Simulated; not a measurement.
**AlHS (singlet): one geometry, many settings at scale of all distances = 1.486**

What do other methods and options give for AlHS (singlet) at this geometry, and how long do they take?

Computed with an electronic-structure code, Gaussian basis. Level: the settings change from run to run.

19 further runs of the same task are left out: 16 that didn't finish, 3 set aside as unsound or not needed. Runs told in other sessions of the task aren't counted.

### 1 The system

The geometry derives from a PBE0/def2-TZVP stationary point (not a proven minimum). All distances are scaled together.

3 atoms, charge 0, spin multiplicity 1.

Atoms are counted from 1 here; the program's logs count them from 0.

No contacts short enough for the rule that draws bonds.

### 2 BCCD on UHF/STO-3G

Input file in.yaml:

```yaml
crystal:
  periodic: [false, false, false]
  atoms:
    - {symbol: Al, position_ang: [0.000000, 0.000000, 0.212647]}
    - {symbol: S, position_ang: [0.000000, 0.000000, -2.757570]}
    - {symbol: H, position_ang: [0.000000, 0.000000, 2.544924]}
basis:
  gaussian: {orbitals: STO-3G}
magnetization: {spin_polarized: true, initial_magnetization: 0}
correlation: {method: bccd, electrons: valence}
accuracy: high
scf: {lower_state_search: light}
output: {forces: true}
```

On the command line:

```console
> dft run in.yaml --threads 1 --pin off --events-out ev --progress --plain --max-ram 2393MiB
```

Standard output (excerpt; [...] marks lines left out):

```text
Functional definition: HF
  name "HF"
  cite "Fock, Z. Phys. 61, 126 (1930) doi:10.1007/BF01340294"
  parent pbe
[...]
297 factors; integrals over basis functions are off by at most 4.1e-8 eV
[...]
mean field -17211.75073013 eV, -632.5201727887 hartree, gradient 2.3e-8 eV, S^2 1.257018; 28 other end points of the search recorded, 0 dependent functions left out
determinant -17211.75073013 eV, -632.5201727887 hartree, with singles and doubles -17213.36296521 eV, -632.5794213349 hartree
determinant -17210.60829083 eV, -632.4781889186 hartree, with singles and doubles -17212.38219624 eV, -632.5433787400 hartree
determinant -17210.50563378 eV, -632.4744163417 hartree, with singles and doubles -17212.42551502 eV, -632.5449706759 hartree
determinant -17210.48250749 eV, -632.4735664661 hartree, with singles and doubles -17212.67423836 eV, -632.5541110901 hartree
determinant -17210.27554901 eV, -632.4659608822 hartree, with singles and doubles -17211.04764037 eV, -632.4943347166 hartree
determinant -17209.94702112 eV, -632.4538877052 hartree, with singles and doubles -17212.52965100 eV, -632.5487976027 hartree
determinant -17209.56189447 eV, -632.4397345619 hartree, with singles and doubles -17210.93821570 eV, -632.4903134341 hartree
determinant -17209.10258522 eV, -632.4228552582 hartree, with singles and doubles -17210.27869307 eV, -632.4660764244 hartree
determinant -17209.02251723 eV, -632.4199128138 hartree, with singles and doubles -17209.99360034 eV, -632.4555994597 hartree
determinant -17208.99919789 eV, -632.4190558438 hartree, with singles and doubles -17210.19460101 eV, -632.4629860984 hartree
determinant -17208.74011018 eV, -632.4095345462 hartree, with singles and doubles -17210.96696624 eV, -632.4913699970 hartree
10 core orbitals not correlated: weight in the atoms' cores, before any rotation towards them, 1.000 or more for the frozen orbitals, at most 0.000 for the correlated occupied ones
reference -17211.75073013 eV, -632.5201727887 hartree; 5, 5 occupied and 4, 4 virtual orbitals, 297 factors
second order -0.64750002 eV of doubles, -0.00000000 eV of singles
cycle   1  -0.92477302 eV  change   -3.2e-1 eV  update   7.7e-2
[...]
cycle  53  -1.86877022 eV  change   1.1e-10 eV  update  1.5e-10
WARN: the results are in doubt because among natural orbitals full CI differs from the method by +0.758 eV
[...]
Total energy: -17213.61950036 eV, -632.5888488277 hartree
Atom 0 at     0.000000     0.000000     0.212647 Å, force    -0.000000     0.000000     1.839692 eV/Å
Atom 1 at     0.000000     0.000000    -2.757570 Å, force     0.000000    -0.000000     1.048510 eV/Å
Atom 2 at     0.000000     0.000000     2.544924 Å, force     0.000000    -0.000000    -2.888202 eV/Å
Dipole moment:     0.000000     0.000000    -0.110108 e Å
In doubt: among natural orbitals full CI differs from the method by +0.758 eV
```

It took 3.6 s on 1 thread of Intel Xeon at 2.60GHz, shared host.

From the report: ⟨S²⟩ of the determinant 1.257 (pure singlet: 0.00); correlation -1.8688 eV; largest double amplitude 0.59. The program marks this result as in doubt; its last lines say why.

### 3 MRCISD+Q(4,7)/6-31G

Input file in.yaml:

```yaml
crystal:
  periodic: [false, false, false]
  atoms:
    - {symbol: Al, position_ang: [0.000000, 0.000000, 0.212647]}
    - {symbol: S, position_ang: [0.000000, 0.000000, -2.757570]}
    - {symbol: H, position_ang: [0.000000, 0.000000, 2.544924]}
basis:
  gaussian: {orbitals: 6-31G}
correlation: {method: fic_mrcisd_q, electrons: outside_noble_gas, active_space: {window: {electrons: 4, orbitals: 7}}}
```

Same command.

Standard output (excerpt; [...] marks lines left out):

```text
Functional definition: HF
  name "HF"
  cite "Fock, Z. Phys. 61, 126 (1930) doi:10.1007/BF01340294"
  parent pbe
[...]
310 factors; integrals over basis functions are off by at most 1.2e-4 eV
[...]
mean field -17410.37183585 eV, -639.8193637938 hartree, gradient 3.5e-6 eV, S^2 0.000000; 7 other end points of the search recorded, 0 dependent functions left out; unrestricted orbitals would lower it
reference -17410.37183585 eV, -639.8193637938 hartree; 15, 15 occupied and 13, 13 virtual orbitals, 310 factors
state -17412.36179507 eV, -639.8924934461 hartree
contracted CI cycle   1: correlation 0.00000000 eV, 0.0000000000 hartree, residual 7.45e0 eV
contracted CI cycle   2: correlation -1.35847418 eV, -0.0499230055 hartree, residual 1.46e0 eV
contracted CI cycle   3: correlation -1.47343266 eV, -0.0541476514 hartree, residual 8.62e-1 eV
contracted CI cycle   4: correlation -1.51688710 eV, -0.0557445727 hartree, residual 6.01e-1 eV
contracted CI cycle   5: correlation -1.53082468 eV, -0.0562567694 hartree, residual 2.73e-1 eV
contracted CI cycle   6: correlation -1.53296071 eV, -0.0563352669 hartree, residual 9.18e-2 eV
contracted CI cycle   7: correlation -1.53319158 eV, -0.0563437514 hartree, residual 3.65e-2 eV
contracted CI cycle   8: correlation -1.53325036 eV, -0.0563459114 hartree, residual 2.67e-2 eV
contracted CI cycle   9: correlation -1.53328764 eV, -0.0563472813 hartree, residual 1.96e-2 eV
contracted CI cycle  10: correlation -1.53329810 eV, -0.0563476660 hartree, residual 1.01e-2 eV
contracted CI cycle  11: correlation -1.53330096 eV, -0.0563477711 hartree, residual 3.94e-3 eV
contracted CI cycle  12: correlation -1.53330144 eV, -0.0563477887 hartree, residual 1.73e-3 eV
contracted CI cycle  13: correlation -1.53330153 eV, -0.0563477921 hartree, residual 8.08e-4 eV
state -17412.36179507 eV, -639.8924934461 hartree; corrected -17414.06742638 eV, -639.9551742405 hartree
Total energy: -17414.06742638 eV, -639.9551742405 hartree
```

Run time: 3.5 s. Hardware: 1 thread of Intel Xeon at 2.60GHz, shared host.

From the report: 151 determinants; active occupations 1.91, 1.68, 0.31, 0.04, 0.03, 0.03, 0.00.

### 4 MRCISD+Q(8,6)/6-31G

in.yaml, as its differences from that of step 3:

```diff
@@ -8,2 +8,3 @@
   gaussian: {orbitals: 6-31G}
-correlation: {method: fic_mrcisd_q, electrons: outside_noble_gas, active_space: {window: {electrons: 4, orbitals: 7}}}
+correlation: {method: fic_mrcisd_q, electrons: outside_noble_gas, active_space: {window: {electrons: 8, orbitals: 6}}}
+accuracy: high
```

Same command.

Standard output:

```text
Functional definition: HF
  name "HF"
  cite "Fock, Z. Phys. 61, 126 (1930) doi:10.1007/BF01340294"
  parent pbe
  exchange = exact_x
  correlation = 0
560 factors; integrals over basis functions are off by at most 3.4e-9 eV
mean field evaluation 1: about -17402.8539 eV, gradient 3.0e1 eV
mean field evaluation 2: about -17402.8553 eV, gradient 3.0e1 eV
mean field evaluation 4: about -17409.4421 eV, gradient 9.3e0 eV
mean field evaluation 8: about -17410.3712 eV, gradient 2.3e-1 eV
mean field evaluation 16: about -17408.3782 eV, gradient 2.8e0 eV
mean field evaluation 32: about -17409.4159 eV, gradient 4.7e0 eV
mean field -17410.37191566 eV, -639.8193667267 hartree, gradient 2.5e-8 eV, S^2 0.000000; 7 other end points of the search recorded, 0 dependent functions left out; unrestricted orbitals would lower it
reference -17410.37191566 eV, -639.8193667267 hartree; 15, 15 occupied and 13, 13 virtual orbitals, 560 factors
state -17411.99206902 eV, -639.8789062644 hartree
contracted CI cycle   1: correlation 0.00000000 eV, 0.0000000000 hartree, residual 7.81e0 eV
contracted CI cycle   2: correlation -1.59308268 eV, -0.0585447087 hartree, residual 2.15e0 eV
contracted CI cycle   3: correlation -1.79496268 eV, -0.0659636618 hartree, residual 1.08e0 eV
contracted CI cycle   4: correlation -1.84457790 eV, -0.0677869876 hartree, residual 4.55e-1 eV
contracted CI cycle   5: correlation -1.85508839 eV, -0.0681732408 hartree, residual 2.38e-1 eV
contracted CI cycle   6: correlation -1.85774247 eV, -0.0682707766 hartree, residual 1.25e-1 eV
contracted CI cycle   7: correlation -1.85838465 eV, -0.0682943764 hartree, residual 5.63e-2 eV
contracted CI cycle   8: correlation -1.85852792 eV, -0.0682996413 hartree, residual 3.07e-2 eV
contracted CI cycle   9: correlation -1.85857363 eV, -0.0683013210 hartree, residual 1.95e-2 eV
contracted CI cycle  10: correlation -1.85858863 eV, -0.0683018724 hartree, residual 9.93e-3 eV
contracted CI cycle  11: correlation -1.85859159 eV, -0.0683019813 hartree, residual 4.18e-3 eV
contracted CI cycle  12: correlation -1.85859207 eV, -0.0683019987 hartree, residual 1.99e-3 eV
contracted CI cycle  13: correlation -1.85859220 eV, -0.0683020037 hartree, residual 1.10e-3 eV
contracted CI cycle  14: correlation -1.85859226 eV, -0.0683020058 hartree, residual 6.96e-4 eV
contracted CI cycle  15: correlation -1.85859228 eV, -0.0683020065 hartree, residual 3.08e-4 eV
contracted CI cycle  16: correlation -1.85859228 eV, -0.0683020066 hartree, residual 1.30e-4 eV
contracted CI cycle  17: correlation -1.85859228 eV, -0.0683020066 hartree, residual 4.51e-5 eV
contracted CI cycle  18: correlation -1.85859228 eV, -0.0683020066 hartree, residual 1.39e-5 eV
contracted CI cycle  19: correlation -1.85859228 eV, -0.0683020066 hartree, residual 4.56e-6 eV
contracted CI cycle  20: correlation -1.85859228 eV, -0.0683020066 hartree, residual 1.66e-6 eV
contracted CI cycle  21: correlation -1.85859228 eV, -0.0683020066 hartree, residual 7.26e-7 eV
state -17411.99206902 eV, -639.8789062644 hartree; corrected -17414.08560972 eV, -639.9558424660 hartree
Total energy: -17414.08560972 eV, -639.9558424660 hartree
```

It took 2.6 s on 1 thread of Intel Xeon at 2.60GHz, shared host.

From the report: 125 determinants; active occupations 2.00, 1.99, 1.96, 1.74, 0.27, 0.05.

### 5 CCSD on RHF/6-31G

in.yaml, as its differences from that of step 4:

```diff
@@ -8,3 +8,3 @@
   gaussian: {orbitals: 6-31G}
-correlation: {method: fic_mrcisd_q, electrons: outside_noble_gas, active_space: {window: {electrons: 8, orbitals: 6}}}
-accuracy: high
+magnetization: {spin_polarized: false}
+correlation: {method: ccsd, electrons: all}
```

Launched as before.

Standard output (excerpt; [...] marks lines left out):

```text
Functional definition: HF
  name "HF"
  cite "Fock, Z. Phys. 61, 126 (1930) doi:10.1007/BF01340294"
  parent pbe
[...]
310 factors; integrals over basis functions are off by at most 1.2e-4 eV
[...]
mean field -17410.37183585 eV, -639.8193637938 hartree, gradient 3.5e-6 eV, S^2 0.000000; 7 other end points of the search recorded, 0 dependent functions left out; unrestricted orbitals would lower it
[...]
determinant -17410.37183585 eV, -639.8193637938 hartree, with singles and doubles -17413.94497499 eV, -639.9506742352 hartree
determinant -17408.43214701 eV, -639.7480815434 hartree, with singles and doubles -17411.27175770 eV, -639.8524353116 hartree
unrestricted determinant -17411.50663675 eV, -639.8610669574 hartree, S^2 1.0857
reference -17410.37183585 eV, -639.8193637938 hartree; 15, 15 occupied and 13, 13 virtual orbitals, 310 factors
second order -2.38860088 eV of doubles, -0.00000000 eV of singles
cycle   1  -3.57429747 eV  change   -1.2e-3 eV  update   1.1e-2
[...]
cycle  10  -3.59907255 eV  change   -9.4e-6 eV  update   1.9e-5
WARN: the results are in doubt because among natural orbitals full CI differs from the method by -0.185 eV
Total energy: -17413.97090841 eV, -639.9516272705 hartree
In doubt: among natural orbitals full CI differs from the method by -0.185 eV
```

It took 1.8 s on 1 thread of Intel Xeon at 2.60GHz, shared host.

From the report: correlation -3.5991 eV; T1 0.052; largest double amplitude 0.30. Mind the lines of doubt at the end of the log.

### 6 MRCISD+Q(2,3)/STO-3G

in.yaml, as its differences from that of step 5:

```diff
@@ -7,4 +7,4 @@
 basis:
-  gaussian: {orbitals: 6-31G}
-magnetization: {spin_polarized: false}
-correlation: {method: ccsd, electrons: all}
+  gaussian: {orbitals: STO-3G, point_charges: [{charge: 0.50, position_ang: [3.855, -0.899, 0.486]}]}
+correlation: {method: fic_mrcisd_q, electrons: outside_noble_gas, active_space: {window: {electrons: 2, orbitals: 3}}}
+scf: {lower_state_search: light}
```

Same command.

Standard output (excerpt; [...] marks lines left out):

```text
Functional definition: HF
  name "HF"
  cite "Fock, Z. Phys. 61, 126 (1930) doi:10.1007/BF01340294"
  parent pbe
[...]
196 factors; integrals over basis functions are off by at most 7.6e-5 eV
[...]
mean field -17209.77997164 eV, -632.4477487500 hartree, gradient 2.0e-6 eV, S^2 0.000000; 7 other end points of the search recorded, 0 dependent functions left out; unrestricted orbitals would lower it
reference -17209.77997164 eV, -632.4477487500 hartree; 15, 15 occupied and 4, 4 virtual orbitals, 196 factors
state -17211.09641760 eV, -632.4961272465 hartree
contracted CI cycle   1: correlation 0.00000000 eV, 0.0000000000 hartree, residual 5.19e0 eV
contracted CI cycle   2: correlation -1.13101973 eV, -0.0415642083 hartree, residual 1.34e0 eV
contracted CI cycle   3: correlation -1.21920286 eV, -0.0448048788 hartree, residual 7.22e-1 eV
[...]
contracted CI cycle  12: correlation -1.32208020 eV, -0.0485855512 hartree, residual 8.64e-3 eV
contracted CI cycle  13: correlation -1.32208290 eV, -0.0485856505 hartree, residual 3.74e-3 eV
contracted CI cycle  14: correlation -1.32208368 eV, -0.0485856791 hartree, residual 2.91e-3 eV
contracted CI cycle  15: correlation -1.32208477 eV, -0.0485857192 hartree, residual 3.97e-3 eV
contracted CI cycle  16: correlation -1.32208596 eV, -0.0485857628 hartree, residual 3.53e-3 eV
contracted CI cycle  17: correlation -1.32208660 eV, -0.0485857865 hartree, residual 1.91e-3 eV
contracted CI cycle  18: correlation -1.32208680 eV, -0.0485857938 hartree, residual 1.19e-3 eV
contracted CI cycle  19: correlation -1.32208689 eV, -0.0485857970 hartree, residual 8.05e-4 eV
contracted CI cycle  20: correlation -1.32208691 eV, -0.0485857979 hartree, residual 3.52e-4 eV
state -17211.09641760 eV, -632.4961272465 hartree; corrected -17212.60366675 eV, -632.5515176311 hartree
Total energy: -17212.60366675 eV, -632.5515176311 hartree
```

Wall time 0.39 s (1 thread of Intel Xeon at 2.60GHz, shared host).

From the report: 9 determinants; active occupations 1.80, 0.20, 0.00.

### 7 CCSD(T) on UHF/6-31G

Input file in.yaml:

```yaml
crystal:
  periodic: [false, false, false]
  atoms:
    - {symbol: Al, position_ang: [0.000000, 0.000000, 0.212647]}
    - {symbol: S, position_ang: [0.000000, 0.000000, -2.757570]}
    - {symbol: H, position_ang: [0.000000, 0.000000, 2.544924]}
basis:
  gaussian: {orbitals: 6-31G, fitting: {mean_field: def2-universal-jkfit}}
magnetization: {spin_polarized: true, initial_magnetization: 0}
correlation: {method: ccsd_t, electrons: valence}
```

The command is unchanged.

Standard output (excerpt; [...] marks lines left out):

```text
Functional definition: HF
  name "HF"
  cite "Fock, Z. Phys. 61, 126 (1930) doi:10.1007/BF01340294"
  parent pbe
[...]
274 factors; integrals over basis functions are off by at most 1.3e-1 eV
[...]
mean field -17411.50641410 eV, -639.8610587752 hartree, gradient 2.8e-6 eV, S^2 1.085743; 34 other end points of the search recorded, 0 dependent functions left out
determinant -17411.50641410 eV, -639.8610587752 hartree, with singles and doubles -17413.87328206 eV, -639.9480395683 hartree
determinant -17411.07480838 eV, -639.8451975575 hartree, with singles and doubles -17413.60134697 eV, -639.9380461381 hartree
determinant -17410.41972759 eV, -639.8211237825 hartree, with singles and doubles -17412.17247088 eV, -639.8855359103 hartree
determinant -17410.37176596 eV, -639.8193612250 hartree, with singles and doubles -17413.78812327 eV, -639.9449100407 hartree
determinant -17409.94122841 eV, -639.8035392622 hartree, with singles and doubles -17412.98193969 eV, -639.9152833404 hartree
[...]
determinant -17411.07480838 eV, -639.8451975575 hartree, with singles and doubles -17413.72145066 eV, -639.9424598674 hartree
determinant -17410.37176596 eV, -639.8193612250 hartree, with singles and doubles -17413.81298531 eV, -639.9458237037 hartree
10 core orbitals not correlated: weight in the atoms' cores, before any rotation towards them, 1.000 or more for the frozen orbitals, at most 0.000 for the correlated occupied ones
reference -17411.50641410 eV, -639.8610587752 hartree; 5, 5 occupied and 13, 13 virtual orbitals, 274 factors
second order -1.63103183 eV of doubles, -0.00000000 eV of singles
cycle   1  -2.39711706 eV  change    3.7e-6 eV  update   2.9e-6
[...]
cycle   3  -2.39710912 eV  change    3.1e-6 eV  update   1.6e-6
perturbative correction -0.08996236 eV, -0.0033060559 hartree
WARN: in the space of 8 natural orbitals, full CI finds another state of this spin 0.120 eV below this run's state, or below the method's energy where it doesn't find this run's state
WARN: the results are in doubt because among natural orbitals full CI differs from the method by +0.244 eV
Total energy: -17413.99348558 eV, -639.9524569663 hartree
In doubt: among natural orbitals full CI differs from the method by +0.244 eV
```

Run time: 12 s. Hardware: 1 thread of Intel Xeon at 2.60GHz, shared host.

From the report: ⟨S²⟩ of the determinant 1.086 (pure singlet: 0.00); correlation -2.4871 eV; T1 0.038; largest double amplitude 0.16. The determinant of CCSD(T) (⟨S²⟩ 1.09) is far from a pure spin state, so its energy mixes those of several spin states; high orders of coupled cluster remove much of that, low ones don't. Mind the lines of doubt at the end of the log.

### 8 All runs side by side

Where basis and cores are those of an earlier FCI/6-31G run (-17414.0985 eV), and the records show the same count of frozen orbitals and kind of state, the miss against it is given; a blank cell means that this couldn't be shown. † marks a result that the program doubts.

```csv
level,correlated,functions,energy (eV),from FCI (meV),time
BCCD on UHF/STO-3G †,valence,19,-17213.6195,,3.6 s
"MRCISD+Q(4,7)/6-31G",outside noble gas,28,-17414.0674,31.1,3.5 s
"MRCISD+Q(8,6)/6-31G",outside noble gas,28,-17414.0856,12.9,2.6 s
CCSD on RHF/6-31G †,all,28,-17413.9709,,1.8 s
"MRCISD+Q(2,3)/STO-3G (beside a point charge)",outside noble gas,19,-17212.6037,,0.39 s
CCSD(T) on UHF/6-31G †,valence,28,-17413.9935,105.0,12 s
```

### 9 Outcome

| quantity | value |
| --- | --- |
| runs | 6 |
| quickest | MRCISD+Q(2,3)/STO-3G (beside a point charge), 0.39 s |
| slowest | CCSD(T) on UHF/6-31G †, 12 s |

Total energies in different bases, with other cores or another treatment of relativity can't be set against each other. CCSD(T) on UHF/6-31G † took 30 times as long as MRCISD+Q(2,3)/STO-3G (beside a point charge); the jobs differ in more than the method. Among the correlated runs with a miss given, it spans +13 to +105 meV.
